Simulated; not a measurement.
# HO (doublet): correlated methods under varied settings at distance O1–H2 = 1.817 Å

Aim: run HO (doublet) at one geometry under a spread of methods and options, and see what each costs and gives.

The runs use an electronic-structure code, Gaussian basis; the settings change from run to run.

18 further runs of the same task are left out: 14 that didn't finish, 4 set aside as unsound or not needed.

## (1) The system

The geometry derives from a PBE0/def2-TZVP stationary point (not a proven minimum). One bond is set to the value named and the two fragments are kept rigid.

2 atoms, charge 0, spin multiplicity 2.

Atoms are counted from 1 here; the program's logs count them from 0.

No contacts short enough for the rule that draws bonds.

## (2) MRCISD+Q(relaxed)(1,4)/def2-SVP

The input, in.yaml:

```yaml
crystal:
  periodic: [false, false, false]
  atoms:
    - {symbol: O, position_ang: [0.000000, 0.000000, 0.000000]}
    - {symbol: H, position_ang: [0.000000, 0.000000, 1.817000]}
basis:
  gaussian: {orbitals: def2-SVP}
magnetization: {spin_polarized: false, initial_magnetization: 1}
hamiltonian: {pseudopotentials: {relativity: scalar}}
correlation: {method: fic_mrcisd_q_relaxed, electrons: valence, active_space: {window: {electrons: 1, orbitals: 4}}}
scf: {lower_state_search: light}
```

The run is started by

```console
$ dft run in.yaml --threads 1 --pin off --events-out ev --progress --plain --max-ram 2393MiB
```

Output, shortened:

```text
Functional definition: HF
  name "HF"
  cite "Fock, Z. Phys. 61, 126 (1930) doi:10.1007/BF01340294"
  parent pbe
[...]
179 factors; integrals over basis functions are off by at most 9.1e-4 eV
[...]
mean field -2045.83714229 eV, -75.1831282608 hartree, gradient 1.7e-6 eV, S^2 0.750000; 9 other end points of the search recorded, 0 dependent functions left out
reference -2045.83714229 eV, -75.1831282608 hartree; 5, 4 occupied and 14, 15 virtual orbitals, 179 factors
state -2045.83714229 eV, -75.1831282608 hartree
contracted CI cycle   1: correlation 0.00000000 eV, 0.0000000000 hartree, residual 2.23e1 eV
contracted CI cycle   2: correlation -4.94387630 eV, -0.1816841031 hartree, residual 4.26e0 eV
contracted CI cycle   3: correlation -5.47045729 eV, -0.2010355976 hartree, residual 2.66e0 eV
contracted CI cycle   4: correlation -5.60323660 eV, -0.2059151470 hartree, residual 8.17e-1 eV
contracted CI cycle   5: correlation -5.61213147 eV, -0.2062420276 hartree, residual 2.36e-1 eV
contracted CI cycle   6: correlation -5.61290126 eV, -0.2062703169 hartree, residual 7.53e-2 eV
contracted CI cycle   7: correlation -5.61302177 eV, -0.2062747454 hartree, residual 2.86e-2 eV
contracted CI cycle   8: correlation -5.61303561 eV, -0.2062752540 hartree, residual 1.05e-2 eV
contracted CI cycle   9: correlation -5.61303753 eV, -0.2062753247 hartree, residual 4.00e-3 eV
contracted CI cycle  10: correlation -5.61303782 eV, -0.2062753353 hartree, residual 1.29e-3 eV
[...]
contracted CI cycle  12: correlation -5.61303785 eV, -0.2062753362 hartree, residual 1.69e-4 eV
state -2045.83714229 eV, -75.1831282608 hartree; corrected -2052.36886843 eV, -75.4231647692 hartree
state -2044.83134974 eV, -75.1461660665 hartree
contracted CI cycle   1: correlation 0.00000000 eV, 0.0000000000 hartree, residual 2.08e1 eV
contracted CI cycle   2: correlation -3.74744448 eV, -0.1377160444 hartree, residual 3.08e0 eV
contracted CI cycle   3: correlation -3.92360298 eV, -0.1441897501 hartree, residual 1.68e0 eV
contracted CI cycle   4: correlation -3.98423081 eV, -0.1464177815 hartree, residual 9.85e-1 eV
contracted CI cycle   5: correlation -4.02474926 eV, -0.1479068072 hartree, residual 1.12e0 eV
contracted CI cycle   6: correlation -4.06570787 eV, -0.1494120083 hartree, residual 6.82e-1 eV
contracted CI cycle   7: correlation -4.07291451 eV, -0.1496768473 hartree, residual 1.61e-1 eV
contracted CI cycle   8: correlation -4.07339845 eV, -0.1496946320 hartree, residual 5.32e-2 eV
contracted CI cycle   9: correlation -4.07344563 eV, -0.1496963658 hartree, residual 1.91e-2 eV
contracted CI cycle  10: correlation -4.07345214 eV, -0.1496966050 hartree, residual 5.99e-3 eV
contracted CI cycle  11: correlation -4.07345287 eV, -0.1496966320 hartree, residual 3.03e-3 eV
contracted CI cycle  12: correlation -4.07345303 eV, -0.1496966379 hartree, residual 1.27e-3 eV
state -2044.83134974 eV, -75.1461660665 hartree; corrected -2049.27621769 eV, -75.3095119509 hartree
state -2045.83714229 eV, -75.1831282608 hartree; corrected -2052.36886843 eV, -75.4231647692 hartree
WARN: 3 active orbitals are nearly empty or full. The corrections depend on them more than the energy does, and are more stable in an active space without them
Total energy: -2052.36886843 eV, -75.4231647692 hartree
Relativity: scalar
```

It took 0.9 s on 1 thread of Arm Neoverse V1, shared host.

From the report: 1 determinant; active occupations 1.00, 0.00, 0.00, 0.00. 

## (3) BCCD(T) on UHF/cc-pVDZ

The input, in.yaml:

```yaml
crystal:
  periodic: [false, false, false]
  atoms:
    - {symbol: O, position_ang: [0.000000, 0.000000, 0.000000]}
    - {symbol: H, position_ang: [0.000000, 0.000000, 1.817000]}
basis:
  gaussian: {orbitals: cc-pVDZ}
magnetization: {spin_polarized: true, initial_magnetization: 1}
correlation: {method: bccd_t, electrons: outside_noble_gas}
```

Launched as before.

Output, shortened:

```text
Functional definition: HF
  name "HF"
  cite "Fock, Z. Phys. 61, 126 (1930) doi:10.1007/BF01340294"
  parent pbe
[...]
172 factors; integrals over basis functions are off by at most 1.1e-3 eV
[...]
mean field -2048.85654491 eV, -75.2940892605 hartree, gradient 2.7e-6 eV, S^2 1.598635; 19 other end points of the search recorded, 0 dependent functions left out
determinant -2048.85654491 eV, -75.2940892605 hartree, with singles and doubles -2052.47659306 eV, -75.4271235764 hartree
determinant -2048.17862121 eV, -75.2691760241 hartree, with singles and doubles -2051.47009311 eV, -75.3901353856 hartree
determinant -2047.96870083 eV, -75.2614615925 hartree, with singles and doubles -2052.08497449 eV, -75.4127318595 hartree
determinant -2047.26364927 eV, -75.2355514255 hartree, with singles and doubles -2050.88000448 eV, -75.3684500282 hartree
determinant -2046.99088997 eV, -75.2255277063 hartree, with singles and doubles -2050.62624123 eV, -75.3591244010 hartree
determinant -2045.47896269 eV, -75.1699654033 hartree, with singles and doubles -2049.70695167 eV, -75.3253411326 hartree
determinant -2048.85654491 eV, -75.2940892605 hartree, with singles and doubles -2052.53823899 eV, -75.4293890224 hartree
determinant -2047.96870083 eV, -75.2614615925 hartree, with singles and doubles -2052.28671358 eV, -75.4201456341 hartree
1 core orbitals not correlated: weight in the atoms' cores, before any rotation towards them, 1.000 or more for the frozen orbitals, at most 0.000 for the correlated occupied ones
reference -2048.85654491 eV, -75.2940892605 hartree; 4, 3 occupied and 14, 15 virtual orbitals, 172 factors
second order -2.96201412 eV of doubles, -0.00000000 eV of singles
cycle   1  -3.75781689 eV  change   -7.6e-2 eV  update   5.0e-2
[...]
cycle  15  -3.67765837 eV  change   -3.6e-6 eV  update   4.0e-6
perturbative correction -0.15121154 eV, -0.0055569217 hartree
Total energy: -2052.68541482 eV, -75.4347976346 hartree
```

Wall time 0.93 s (1 thread of Arm Neoverse V1, shared host).

From the report: ⟨S²⟩ of the determinant 1.599 (pure doublet: 0.75); correlation -3.8289 eV; largest double amplitude 0.27. The determinant is far from a pure spin state, so its energy mixes those of several spin states (harmless only where they are near-degenerate, as at dissociation).

## (4) FCI/6-31G

The input, in.yaml:

```yaml
crystal:
  periodic: [false, false, false]
  atoms:
    - {symbol: O, position_ang: [0.000000, 0.000000, 0.000000]}
    - {symbol: H, position_ang: [0.000000, 0.000000, 1.817000]}
basis:
  gaussian: {orbitals: 6-31G}
magnetization: {spin_polarized: false, initial_magnetization: 1}
correlation: {method: fci, electrons: all}
```

Launched as before.

Output:

```text
Functional definition: HF
  name "HF"
  cite "Fock, Z. Phys. 61, 126 (1930) doi:10.1007/BF01340294"
  parent pbe
  exchange = exact_x
  correlation = 0
164 factors; integrals over basis functions are off by at most 5.5e-8 eV
mean field evaluation 1: about -2044.2979 eV, gradient 1.9e1 eV
mean field evaluation 2: about -2044.2978 eV, gradient 1.9e1 eV
mean field evaluation 4: about -2046.0705 eV, gradient 3.4e0 eV
mean field evaluation 8: about -2046.1307 eV, gradient 1.2e-1 eV
mean field evaluation 16: about -2046.1307 eV, gradient 4.4e-2 eV
mean field evaluation 32: about -2045.1417 eV, gradient 1.9e0 eV
mean field evaluation 64: about -2044.5056 eV, gradient 6.8e-5 eV
mean field -2046.13070443 eV, -75.1939164705 hartree, gradient 2.2e-6 eV, S^2 0.750000; 9 other end points of the search recorded, 0 dependent functions left out
mean field evaluation 96: about -2046.4998 eV, gradient 4.5e0 eV
unrestricted determinant -2048.51067636 eV, -75.2813788257 hartree, S^2 1.5979
reference -2046.13070443 eV, -75.1939164705 hartree; 5, 4 occupied and 6, 7 virtual orbitals, 164 factors
state -2050.75206402 eV, -75.3637483032 hartree
Total energy: -2050.75206402 eV, -75.3637483032 hartree
```

It took 0.9 s on 1 thread of Arm Neoverse V1, shared host.

From the report: 38,136 determinants, symmetry B2.

## (5) NEVPT4(SD)(1,5)/cc-pVDZ

The input, in.yaml:

```yaml
crystal:
  periodic: [false, false, false]
  atoms:
    - {symbol: O, position_ang: [0.000000, 0.000000, 0.000000]}
    - {symbol: H, position_ang: [0.000000, 0.000000, 1.817000]}
basis:
  gaussian: {orbitals: cc-pVDZ}
magnetization: {spin_polarized: false, initial_magnetization: 1}
correlation: {method: fic_nevpt4_sd, electrons: outside_noble_gas, active_space: {window: {electrons: 1, orbitals: 5}, states: [{multiplicity: 2, weights: [1, 1, 1, 1]}], root: 3}}
scf: {lower_state_search: full}
```

Same command.

Output, shortened:

```text
Functional definition: HF
  name "HF"
  cite "Fock, Z. Phys. 61, 126 (1930) doi:10.1007/BF01340294"
  parent pbe
[...]
269 factors; integrals over basis functions are off by at most 2.2e-7 eV
[...]
mean field -2046.45989325 eV, -75.2060139365 hartree, gradient 1.9e-6 eV, S^2 0.750000; 12 other end points of the search recorded, 0 dependent functions left out
reference -2046.45989325 eV, -75.2060139365 hartree; 5, 4 occupied and 14, 15 virtual orbitals, 269 factors
state -2044.58408014 eV, -75.1370790763 hartree
state -2043.98683873 eV, -75.1151308592 hartree
state -2025.97464784 eV, -74.4531950534 hartree
state -2013.60281824 eV, -73.9985387014 hartree
state -2044.58408014 eV, -75.1370790763 hartree; corrected -2053.58645961 eV, -75.4679104198 hartree
state -2043.98683873 eV, -75.1151308592 hartree; corrected -2048.66196058 eV, -75.2869384184 hartree
state -2025.97464784 eV, -74.4531950534 hartree; corrected -2032.84670990 eV, -74.7057386758 hartree
state -2013.60281824 eV, -73.9985387014 hartree; corrected -2019.36115931 eV, -74.2101538325 hartree
WARN: 1 active orbitals are nearly empty or full. The corrections depend on them more than the energy does, and are more stable in an active space without them
WARN: the results are in doubt because a perturber of the state at -2025.97464784 eV, -74.4531950534 hartree has the amplitude 0.61; its orbitals belong in the active space
Total energy: -2019.36115931 eV, -74.2101538325 hartree
In doubt: a perturber of the state at -2025.97464784 eV, -74.4531950534 hartree has the amplitude 0.61; its orbitals belong in the active space
```

Wall time 0.87 s (1 thread of Arm Neoverse V1, shared host).

From the report: 3 determinants; active occupations (of the averaged states) 0.25, 0.25, 0.25, 0.25, 0.00. The program marks this result as in doubt; its last lines say why.

## (6) CCSD on UHF/pcseg-2

The input, in.yaml:

```yaml
crystal:
  periodic: [false, false, false]
  atoms:
    - {symbol: O, position_ang: [0.000000, 0.000000, 0.000000]}
    - {symbol: H, position_ang: [0.000000, 0.000000, 1.817000]}
basis:
  gaussian: {orbitals: pcseg-2}
magnetization: {spin_polarized: true, initial_magnetization: 1}
correlation: {method: ccsd, electrons: all, diis_vectors: 2}
```

Same command.

Output, shortened:

```text
Functional definition: HF
  name "HF"
  cite "Fock, Z. Phys. 61, 126 (1930) doi:10.1007/BF01340294"
  parent pbe
[...]
254 factors; integrals over basis functions are off by at most 7.7e-4 eV
[...]
mean field -2049.40005972 eV, -75.3140630616 hartree, gradient 1.2e-6 eV, S^2 1.601726; 19 other end points of the search recorded, 0 dependent functions left out
determinant -2049.40005972 eV, -75.3140630616 hartree, with singles and doubles -2054.21989902 eV, -75.4911888889 hartree
determinant -2048.69085236 eV, -75.2880001716 hartree, with singles and doubles -2053.14298896 eV, -75.4516131741 hartree
determinant -2048.53881399 eV, -75.2824128648 hartree, with singles and doubles -2053.81756601 eV, -75.4764034234 hartree
determinant -2047.81269935 eV, -75.2557286438 hartree, with singles and doubles -2052.52485129 eV, -75.4288970336 hartree
determinant -2047.56818223 eV, -75.2467428055 hartree, with singles and doubles -2052.27769809 eV, -75.4198143209 hartree
determinant -2046.06738549 eV, -75.1915895425 hartree, with singles and doubles -2051.69191507 eV, -75.3982871921 hartree
determinant -2049.40005972 eV, -75.3140630616 hartree, with singles and doubles -2054.32505293 eV, -75.4950532238 hartree
determinant -2048.53881399 eV, -75.2824128648 hartree, with singles and doubles -2054.04748886 eV, -75.4848529322 hartree
determinant -2047.13431589 eV, -75.2307985116 hartree, with singles and doubles -2054.31538036 eV, -75.4946977632 hartree
reference -2049.40005972 eV, -75.3140630616 hartree; 5, 4 occupied and 39, 40 virtual orbitals, 254 factors
second order -4.13394425 eV of doubles, -0.00000000 eV of singles
cycle   1  -4.92499450 eV  change   -1.3e-6 eV  update   2.2e-6
Total energy: -2054.32505422 eV, -75.4950532712 hartree
```

Wall time 3.3 s (1 thread of Arm Neoverse V1, shared host).

From the report: ⟨S²⟩ of the determinant 1.602 (pure doublet: 0.75); correlation -4.9250 eV; T1 0.061; largest double amplitude 0.18. The determinant is far from a pure spin state, so its energy mixes those of several spin states (harmless only where they are near-degenerate, as at dissociation).

(Part 1 of 2 ends here.)
